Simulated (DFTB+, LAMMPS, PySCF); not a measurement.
**How well does each level of theory give the bulk modulus of cubic BN?**

Reference value: 410 GPa (measured, 0 K value with the zero-point phonon effect removed, our sources range from 388 to 410; as tabulated in Mejia-Rodriguez and Trickey (2018), arXiv:1807.09216).

What do Tersoff BNC.tersoff, DFTB cp2k-nonscc, PBE, Hartree–Fock, CCSD(T) give, and how far is each from the reference?


| level (code) | value (GPa) | cell (Å³/atom) | error (%) |
|---|---|---|---|
| Tersoff BNC.tersoff (LAMMPS) | 466 | 5.33 | +13.7 |
| DFTB cp2k-nonscc (DFTB+) | 264 | 6.34 | -36 |
| PBE (PySCF) | 374 ± 10 | 5.96 | -8.8 |
| Hartree–Fock (PySCF) | 433 ± 10 | 5.81 | +5.6 |
| CCSD(T) (PySCF) | 392 ± 10 | 5.85 | -4.4 |

Leaving aside Tersoff BNC.tersoff (doubt noted below): Once the reference is moved by up to 5.3 % (a margin picked here for doubts on the reference and the settings) and values within 1.7 % count as equal, the nearest can be CCSD(T) (-4.4 %) or Hartree–Fock (+5.6 %). Among them DFTB cp2k-nonscc (-36 %) misses by most. Within 15 %: PBE, Hartree–Fock, CCSD(T).

A ± on a computed value is a rough bar: the spread of its extrapolation, a floor set from checks against published values, or a statistical error. Tersoff BNC.tersoff: the potential file covers more elements than this solid holds. DFTB cp2k-nonscc: this tight-binding set is not self-consistent in the charges. Each level is taken at its own relaxed cell.

Empirical potentials (Tersoff BNC.tersoff) are fitted to chosen data: where that held the value shown, agreement is built in, and what lay outside the fit can be far off.

Differences are worked out from the printed values.
